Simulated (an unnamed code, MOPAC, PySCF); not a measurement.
How well does each level of theory give the lattice constant a of diamond-structure Ge?

Reference value: 5.644 Å (measured, static lattice: zero-point anharmonic expansion removed; as tabulated in Mejia-Rodriguez and Trickey (2018), arXiv:1807.09216).

```json
[
 {"level (code)": "MNDO semi-empirical Hartree-Fock (MOPAC)", "value (Å)": "5.659", "error (%)": "+0.27"},
 {"level (code)": "LDA (unnamed code)", "value (Å)": "5.621", "error (%)": "-0.41"},
 {"level (code)": "PBE (unnamed code)", "value (Å)": "5.761", "error (%)": "+2.07"},
 {"level (code)": "Hartree–Fock (unnamed code)", "value (Å)": "5.735", "error (%)": "+1.61"},
 {"level (code)": "MP2 (PySCF)", "value (Å)": "5.652 ± 0.02", "error (%)": "+0.14"},
 {"level (code)": "CCSD(T) (PySCF)", "value (Å)": "5.678 ± 0.02", "error (%)": "+0.60"}
]
```

Once the reference is moved by up to 0.10 % (a margin picked here for doubts on the reference and the settings) and values within 0.10 % count as equal, and the ± bars are counted, the nearest can be MP2 (+0.14 %), MNDO (+0.27 %), LDA (-0.41 %) or CCSD(T) (+0.60 %). Among them PBE (+2.07 %) misses by most. Within 1 %: MNDO semi-empirical Hartree-Fock (MOPAC), LDA, MP2, CCSD(T).

A ± on a computed value is a rough bar: the spread of its extrapolation, a floor set from checks against published values, or a statistical error. MNDO semi-empirical Hartree-Fock (MOPAC): the method was fitted mainly to molecules. MNDO semi-empirical Hartree-Fock (MOPAC): the run uses a supercell at the zone centre in place of a k mesh. Cutoffs and k meshes differ between the levels. The unnamed code's density-functional and Hartree–Fock values are scalar-relativistic unless marked +SOC, with PAW data made under PBE.

Differences are worked out from the printed values.

The unnamed code is an electronic-structure program.
